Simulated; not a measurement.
**Rutile GeO2, bulk modulus B0**

Reference value: 251 GPa (measured, room temperature, no zero-point or thermal correction, from measured elastic constants; as tabulated in Sevik and Bulutay (2007), arXiv:cond-mat/0610176).

| level (code) | value (GPa) | cell (Å³/atom) |
|---|---|---|
| LDA | 245 | 9.16 |
| BLYP | 168 | 10.04 |
| PBE | 193 | 9.75 |
| revPBE | ___ | 9.93 |
| PBEsol-D3(BJ) | ___ | 9.31 |
| rVV10 | 194 | 9.88 |
| r²SCAN | 244 | 9.31 |

### Question
What belongs in the gaps?

### Answer

- revPBE, value (GPa): 176
- PBEsol-D3(BJ), value (GPa): 232

Differences against the reference: LDA -2.4 %, BLYP -33 %, PBE -23 %, revPBE -30 %, PBEsol-D3(BJ) -7.6 %, rVV10 -23 %, r²SCAN -2.8 %.

The reference is not for a static lattice or low temperature, so close values are not ranked against it. Off by more than 20 %, or 28 % on the side where a correction would as a rule narrow the miss (bounds picked here): BLYP (-33 %), revPBE (-30 %), PBE (-23 %), rVV10 (-23 %).

The measured value isn't corrected to a static lattice, so vibrations enter the comparison. A static lattice is as a rule stiffer than a warm one, by over a tenth in soft solids.  Each level is taken at its own relaxed cell. Cutoffs differ between the levels. The program's density-functional and Hartree–Fock values are scalar-relativistic unless marked +SOC, with PAW data made under PBE.

Differences are worked out from the printed values.
